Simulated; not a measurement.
**The carbon atom (triplet): density functionals in def2-QZVPP**

Aim: run the carbon atom (triplet) with a set of functionals in one basis and compare levels, spin and time.

Computed with an electronic-structure code, Gaussian basis. Level: def2-QZVPP, all electrons in the functionals, frozen cores in the correlation of double hybrids and RPA.

To be run: SPW92, PBE, BLYP, revPBE, r2SCAN, B97M-V, PBE0, B3LYP, r2SCANh, r2SCAN0, BHLYP, CAM-B3LYP, wB97X-V, wB97M-V, HSE06, B2PLYP, PBE-QIDH.

### Step 1. The atom

A free atom, in its lowest state of this spin that the program finds.

1 atom, charge 0, spin multiplicity 3.

No dispersion term is added; B97M-V, wB97X-V, wB97M-V hold VV10 nonlocal correlation. B3LYP takes the VWN-RPA correlation. HSE06 is the plane-wave form.

### Step 2. SPW92 (unrestricted)

in.yaml

```yaml
crystal:
  periodic: [false, false, false]
  atoms:
    - {symbol: C, position_ang: [0.000000, 0.000000, 0.000000]}
basis:
  gaussian: {orbitals: "def2-QZVPP.json"}
magnetization: {spin_polarized: true, initial_magnetization: 2}
hamiltonian: {xc: {name: SPW92}}
```

Launch:

```sh
dft run in.yaml --threads 1 --pin off --events-out ev --progress --plain --max-ram 2611MiB
```

Output:

```text
Functional definition: SPW92
  name "SPW92"
  cite "Dirac, Proc. Camb. Phil. Soc. 26, 376 (1930) doi:10.1017/S0305004100016108"
  cite "Slater, Phys. Rev. 81, 385 (1951) doi:10.1103/PhysRev.81.385"
  cite "Perdew & Wang, Phys. Rev. B 45, 13244 (1992) doi:10.1103/PhysRevB.45.13244"
  exchange = slater_x
  correlation = pw_c
167 factors; their error is unknown
mean field evaluation 1: about -1019.2982 eV, gradient 6.7e0 eV
mean field evaluation 2: about -1019.3335 eV, gradient 6.5e0 eV
mean field evaluation 4: about -1019.5605 eV, gradient 8.9e-1 eV
mean field evaluation 8: about -1019.5634 eV, gradient 1.4e-3 eV
mean field evaluation 16: about -1019.5634 eV, gradient 1.8e-5 eV
mean field -1019.56340709 eV, -37.4682641255 hartree, gradient 5.0e-5 eV, S^2 2.002484; 2 other end points of the search recorded, 0 dependent functions left out
reference -1019.56343092 eV, -37.4682650016 hartree; 4, 2 occupied and 53, 55 virtual orbitals, 167 factors
Total energy: -1019.56343092 eV, -37.4682650016 hartree
```

Run time: 0.44 s. Hardware: 1 thread of Intel Xeon, shared host.

From the report: ⟨S²⟩ of the determinant 2.002 (pure triplet: 2.00).

### Step 3. PBE (unrestricted)

Changes to in.yaml since step 2:

```diff
@@ -7,2 +7,3 @@
 magnetization: {spin_polarized: true, initial_magnetization: 2}
-hamiltonian: {xc: {name: SPW92}}
+hamiltonian: {xc: {name: PBE}}
+output: {orbitals: {seedname: orbitals}}
```

Launched as before.

Output:

```text
Functional definition: PBE
  name "PBE"
  cite "Perdew, Burke & Ernzerhof, Phys. Rev. Lett. 77, 3865 (1996) doi:10.1103/PhysRevLett.77.3865"
  parent pbe
  parameter kappa = 0.804
  parameter beta = 0.06672455060314922
  exchange = pbe_x(kappa = kappa, mu = beta*pi^2/3)
  correlation = pbe_c(beta = beta)
167 factors; their error is unknown
mean field evaluation 1: about -1028.2510 eV, gradient 7.0e0 eV
mean field evaluation 2: about -1028.3861 eV, gradient 5.1e0 eV
mean field evaluation 4: about -1028.5477 eV, gradient 2.2e-2 eV
mean field evaluation 8: about -1028.5461 eV, gradient 1.8e-4 eV
mean field evaluation 16: about -1028.5461 eV, gradient 6.5e-4 eV
mean field -1028.54608798 eV, -37.7983715598 hartree, gradient 1.2e-5 eV, S^2 2.002874; 2 other end points of the search recorded, 0 dependent functions left out
reference -1028.54611914 eV, -37.7983727048 hartree; 4, 2 occupied and 53, 55 virtual orbitals, 167 factors
Total energy: -1028.54611914 eV, -37.7983727048 hartree
```

Run time: 0.72 s. Hardware: 1 thread of Intel Xeon, shared host.

From the report: ⟨S²⟩ of the determinant 2.003 (pure triplet: 2.00).

### Step 4. BLYP (unrestricted)

Changes to in.yaml since step 3:

```diff
@@ -7,3 +7,2 @@
 magnetization: {spin_polarized: true, initial_magnetization: 2}
-hamiltonian: {xc: {name: PBE}}
-output: {orbitals: {seedname: orbitals}}
+hamiltonian: {xc: {name: BLYP}}
```

Same command.

Output:

```text
Functional definition: BLYP
  name "BLYP"
  cite "Becke, Phys. Rev. A 38, 3098 (1988) doi:10.1103/PhysRevA.38.3098"
  cite "Lee, Yang & Parr, Phys. Rev. B 37, 785 (1988) doi:10.1103/PhysRevB.37.785"
  parameter beta = 0.0042
  parameter a = 0.04918
  parameter b = 0.132
  parameter c = 0.2533
  parameter d = 0.349
  exchange = b88_x(beta = beta)
  correlation = lyp_c(a = a, b = b, c = c, d = d)
167 factors; their error is unknown
mean field evaluation 1: about -1029.5995 eV, gradient 7.5e0 eV
mean field evaluation 2: about -1029.7162 eV, gradient 5.9e0 eV
mean field evaluation 4: about -1029.9290 eV, gradient 1.4e-2 eV
mean field evaluation 8: about -1029.9274 eV, gradient 4.9e-5 eV
mean field evaluation 16: about -1029.9274 eV, gradient 1.3e-5 eV
mean field evaluation 32: about -1029.8347 eV, gradient 4.7e0 eV
mean field -1029.92744103 eV, -37.8491353480 hartree, gradient 4.6e-6 eV, S^2 2.003052; 6 other end points of the search recorded, 0 dependent functions left out
reference -1029.92765044 eV, -37.8491430437 hartree; 4, 2 occupied and 53, 55 virtual orbitals, 167 factors
Total energy: -1029.92765044 eV, -37.8491430437 hartree
```

It took 1.1 s on 1 thread of Intel Xeon, shared host.

From the report: ⟨S²⟩ of the determinant 2.003 (pure triplet: 2.00).

### Step 5. revPBE (unrestricted)

Changes to in.yaml since step 4:

```diff
@@ -7,2 +7,2 @@
 magnetization: {spin_polarized: true, initial_magnetization: 2}
-hamiltonian: {xc: {name: BLYP}}
+hamiltonian: {xc: {name: revPBE}}
```

Same command.

Output:

```text
Functional definition: revPBE
  name "revPBE"
  cite "Zhang & Yang, Phys. Rev. Lett. 80, 890 (1998) doi:10.1103/PhysRevLett.80.890"
  cite "Perdew, Burke & Ernzerhof, Phys. Rev. Lett. 77, 3865 (1996) doi:10.1103/PhysRevLett.77.3865"
  parameter kappa = 1.245
  parameter beta = 0.06672455060314922
  exchange = pbe_x(kappa = kappa, mu = beta*pi^2/3)
  correlation = pbe_c(beta = beta)
167 factors; their error is unknown
mean field evaluation 1: about -1029.6109 eV, gradient 6.9e0 eV
mean field evaluation 2: about -1029.7475 eV, gradient 4.8e0 eV
mean field evaluation 4: about -1029.8955 eV, gradient 2.4e-2 eV
mean field evaluation 8: about -1029.8941 eV, gradient 1.8e-4 eV
mean field evaluation 16: about -1029.8941 eV, gradient 7.1e-4 eV
mean field -1029.89406142 eV, -37.8479086698 hartree, gradient 1.6e-5 eV, S^2 2.003158; 2 other end points of the search recorded, 0 dependent functions left out
reference -1029.89410016 eV, -37.8479100937 hartree; 4, 2 occupied and 53, 55 virtual orbitals, 167 factors
Total energy: -1029.89410016 eV, -37.8479100937 hartree
```

Run time: 0.75 s. Hardware: 1 thread of Intel Xeon, shared host.

From the report: ⟨S²⟩ of the determinant 2.003 (pure triplet: 2.00).

### Step 6. r2SCAN (unrestricted)

Changes to in.yaml since step 5:

```diff
@@ -7,2 +7,2 @@
 magnetization: {spin_polarized: true, initial_magnetization: 2}
-hamiltonian: {xc: {name: revPBE}}
+hamiltonian: {xc: {name: r2SCAN}}
```

Same command.

Output:

```text
Functional definition: r2SCAN
  name "r2SCAN"
  cite "Furness, Kaplan, Ning, Perdew & Sun, J. Phys. Chem. Lett. 11, 8208 (2020) doi:10.1021/acs.jpclett.0c02405"
  cite "Furness, Kaplan, Ning, Perdew & Sun, J. Phys. Chem. Lett. 11, 9248 (2020) doi:10.1021/acs.jpclett.0c03077"
  parent r2scan
  parameter k0 = 0.174
  parameter k1 = 0.065
  parameter a1 = 4.9479
  exchange = r2scan_x(k0 = k0, k1 = k1, a1 = a1)
  correlation = r2scan_c
167 factors; their error is unknown
mean field evaluation 1: about -1029.3311 eV, gradient 6.6e0 eV
mean field evaluation 2: about -1029.4945 eV, gradient 2.8e0 eV
mean field evaluation 4: about -1029.5362 eV, gradient 2.9e-2 eV
mean field evaluation 8: about -1029.5346 eV, gradient 8.1e-4 eV
mean field evaluation 16: about -1029.5346 eV, gradient 5.0e-2 eV
mean field evaluation 32: about -1029.5346 eV, gradient 5.6e-2 eV
mean field -1029.53457471 eV, -37.8346977769 hartree, gradient 1.8e-5 eV, S^2 2.006474; 3 other end points of the search recorded, 0 dependent functions left out
reference -1029.53458630 eV, -37.8346982027 hartree; 4, 2 occupied and 53, 55 virtual orbitals, 167 factors
Total energy: -1029.53458630 eV, -37.8346982027 hartree
```

Run time: 1.5 s. Hardware: 1 thread of Intel Xeon, shared host.

From the report: ⟨S²⟩ of the determinant 2.006 (pure triplet: 2.00).

### Step 7. B97M-V (unrestricted)

Changes to in.yaml since step 6:

```diff
@@ -7,2 +7,2 @@
 magnetization: {spin_polarized: true, initial_magnetization: 2}
-hamiltonian: {xc: {name: r2SCAN}}
+hamiltonian: {xc: {name: B97M-V}}
```

Launched as before.

Output, cut to the lines that bear on the results:

```text
Functional definition: B97M-V
  name "B97M-V"
  cite "Mardirossian & Head-Gordon, J. Chem. Phys. 142, 074111 (2015) doi:10.1063/1.4907719"
  cite "Becke, J. Chem. Phys. 107, 8554 (1997) doi:10.1063/1.475007"
  cite "Vydrov & Van Voorhis, J. Chem. Phys. 133, 244103 (2010) doi:10.1063/1.3521275"
  # Of w^i u^j: cxij and so on, Table III.
[...]
  gx(w, u) = cx00 + cx01*u + cx02*u^2 + (cx10 + cx11*u)*w
  gss(w, u) = css00 + css02*u^2 + css10*w + (css32*w^3 + css42*w^4)*u^2
  gos(w, u) = cos00 + cos01*u + cos03*u^3 + cos10*w + cos32*w^3*u^2
[...]
      + integral(e_c_pw_mod_opposite_spin*gos(b97_w_opposite, b97_u_opposite)) + vv10(b, c)
167 factors; their error is unknown
[...]
mean field -1030.24096643 eV, -37.8606571940 hartree, gradient 2.9e-5 eV, S^2 2.004984; 2 other end points of the search recorded, 0 dependent functions left out
reference -1030.24101127 eV, -37.8606588418 hartree; 4, 2 occupied and 53, 55 virtual orbitals, 167 factors
Total energy: -1030.24101127 eV, -37.8606588418 hartree
```

It took 1.4 s on 1 thread of Intel Xeon, shared host.

From the report: ⟨S²⟩ of the determinant 2.005 (pure triplet: 2.00).

### Step 8. PBE0 (unrestricted)

Changes to in.yaml since step 7:

```diff
@@ -7,2 +7,3 @@
 magnetization: {spin_polarized: true, initial_magnetization: 2}
-hamiltonian: {xc: {name: B97M-V}}
+hamiltonian: {xc: {name: PBE0}}
+output: {orbitals: {seedname: orbitals}}
```

Launched as before.

Output:

```text
Functional definition: PBE0
  name "PBE0"
  cite "Adamo & Barone, J. Chem. Phys. 110, 6158 (1999) doi:10.1063/1.478522"
  cite "Perdew, Burke & Ernzerhof, Phys. Rev. Lett. 77, 3865 (1996) doi:10.1103/PhysRevLett.77.3865"
  parent pbe
  parameter a = 0.25
  parameter kappa = 0.804
  parameter beta = 0.06672455060314922
  exchange = (1 - a)*pbe_x(kappa = kappa, mu = beta*pi^2/3) + a*exact_x
  correlation = pbe_c(beta = beta)
167 factors; their error is unknown
mean field evaluation 1: about -1028.6551 eV, gradient 5.1e0 eV
mean field evaluation 2: about -1028.7691 eV, gradient 1.8e0 eV
mean field evaluation 4: about -1028.7864 eV, gradient 1.7e-2 eV
mean field evaluation 8: about -1028.7861 eV, gradient 2.3e-4 eV
mean field -1028.78607198 eV, -37.8071908089 hartree, gradient 2.2e-5 eV, S^2 2.003773; 0 other end points of the search recorded, 0 dependent functions left out
reference -1028.78609523 eV, -37.8071916633 hartree; 4, 2 occupied and 53, 55 virtual orbitals, 167 factors
Total energy: -1028.78609523 eV, -37.8071916633 hartree
```

Wall time 0.51 s (1 thread of Intel Xeon, shared host).

From the report: ⟨S²⟩ of the determinant 2.004 (pure triplet: 2.00).

### Step 9. B3LYP (unrestricted)

Changes to in.yaml since step 8:

```diff
@@ -7,3 +7,2 @@
 magnetization: {spin_polarized: true, initial_magnetization: 2}
-hamiltonian: {xc: {name: PBE0}}
-output: {orbitals: {seedname: orbitals}}
+hamiltonian: {xc: {name: B3LYP}}
```

Same command.

Output:

```text
Functional definition: B3LYP
  name "B3LYP"
  cite "Stephens, Devlin, Chabalowski & Frisch, J. Phys. Chem. 98, 11623 (1994) doi:10.1021/j100096a001"
  cite "Becke, Phys. Rev. A 38, 3098 (1988) doi:10.1103/PhysRevA.38.3098"
  cite "Lee, Yang & Parr, Phys. Rev. B 37, 785 (1988) doi:10.1103/PhysRevB.37.785"
  cite "Vosko, Wilk & Nusair, Can. J. Phys. 58, 1200 (1980) doi:10.1139/p80-159"
  parameter a0 = 0.2
  parameter ax = 0.72
  parameter ac = 0.81
  exchange = (1 - a0 - ax)*slater_x + ax*b88_x + a0*exact_x
  correlation = (1 - ac)*vwn_rpa_c + ac*lyp_c
167 factors; their error is unknown
mean field evaluation 1: about -1030.1021 eV, gradient 5.7e0 eV
mean field evaluation 2: about -1030.2271 eV, gradient 2.6e0 eV
mean field evaluation 4: about -1030.2651 eV, gradient 1.5e-2 eV
mean field evaluation 8: about -1030.2646 eV, gradient 1.5e-4 eV
mean field -1030.26463575 eV, -37.8615270255 hartree, gradient 7.8e-6 eV, S^2 2.003671; 0 other end points of the search recorded, 0 dependent functions left out
reference -1030.26478984 eV, -37.8615326882 hartree; 4, 2 occupied and 53, 55 virtual orbitals, 167 factors
Total energy: -1030.26478984 eV, -37.8615326882 hartree
```

Run time: 0.41 s. Hardware: 1 thread of Intel Xeon, shared host.

From the report: ⟨S²⟩ of the determinant 2.004 (pure triplet: 2.00).

### Step 10. r2SCANh (unrestricted)

Changes to in.yaml since step 9:

```diff
@@ -7,2 +7,2 @@
 magnetization: {spin_polarized: true, initial_magnetization: 2}
-hamiltonian: {xc: {name: B3LYP}}
+hamiltonian: {xc: {name: r2SCANh}}
```

Same command.

Output:

```text
Functional definition: r2SCANh
  name "r2SCANh"
  cite "Bursch, Neugebauer, Ehlert & Grimme, J. Chem. Phys. 156, 134105 (2022) doi:10.1063/5.0086040"
  cite "Furness, Kaplan, Ning, Perdew & Sun, J. Phys. Chem. Lett. 11, 8208 (2020) doi:10.1021/acs.jpclett.0c02405"
  cite "Furness, Kaplan, Ning, Perdew & Sun, J. Phys. Chem. Lett. 11, 9248 (2020) doi:10.1021/acs.jpclett.0c03077"
  parent r2scan
  parameter a = 0.1
  parameter k0 = 0.174
  parameter k1 = 0.065
  parameter a1 = 4.9479
  exchange = (1 - a)*r2scan_x(k0 = k0, k1 = k1, a1 = a1) + a*exact_x
  correlation = r2scan_c
167 factors; their error is unknown
mean field evaluation 1: about -1029.3776 eV, gradient 6.1e0 eV
mean field evaluation 2: about -1029.5232 eV, gradient 2.0e0 eV
mean field evaluation 4: about -1029.5450 eV, gradient 2.8e-2 eV
mean field evaluation 8: about -1029.5438 eV, gradient 9.3e-4 eV
mean field -1029.54384295 eV, -37.8350383786 hartree, gradient 1.8e-5 eV, S^2 2.006626; 0 other end points of the search recorded, 0 dependent functions left out
reference -1029.54385357 eV, -37.8350387689 hartree; 4, 2 occupied and 53, 55 virtual orbitals, 167 factors
Total energy: -1029.54385357 eV, -37.8350387689 hartree
```

Wall time 0.72 s (1 thread of Intel Xeon, shared host).

From the report: ⟨S²⟩ of the determinant 2.007 (pure triplet: 2.00).

[end of part 1 of 2]
